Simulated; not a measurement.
**Property card for Rb**

Rb:
```
CELL_PARAMETERS angstrom
     -2.86132     2.86132     2.86132
      2.86132    -2.86132     2.86132
      2.86132     2.86132    -2.86132
ATOMIC_POSITIONS crystal
  Rb 0.00000 0.00000 0.00000
```

Space group Im-3m (No. 229), bcc (W type); conventional cell a = 5.723 Å, b = 5.723 Å, c = 5.723 Å, α = 90.00°, β = 90.00°, γ = 90.00°.

Method: r²SCAN+D4 in a plane-wave PAW code. Structure relaxed to zero pressure with the same functional. Other levels are named where they apply.

**Cell and energy**

- Volume per atom = 93.70 Å³
- Density = 1.51 g/cm³

**Electronic structure**

* **Electronic character**: metallic (no gap)
* **Density of states at the Fermi level**: 0.85 states/eV per atom (mean over ±0.08 eV)

Measured values beside these (the calculation is for a static lattice, so differences also hold thermal and zero-point effects unless the basis says static lattice):

```tsv
quantity	measured	r²SCAN+D4	basis and source
a (Å)	5.576	5.723	static lattice; 0 K; as given in Gábor I. Csonka, John P. Perdew, Adrienn Ruzsinszky et al., Physical Review B (2009), arXiv:0903.4037
```

The r²SCAN+D4 relaxation kept the symmetry of its start. The pairwise dispersion correction was not fitted to metals. Spin–orbit coupling is left out wherever it is not named.

Potentials: the earlier of the program's two PAW sets. The files were generated under PBE; for other functionals the program regenerates the frozen cores, and for LDA and PBEsol the local potential too.
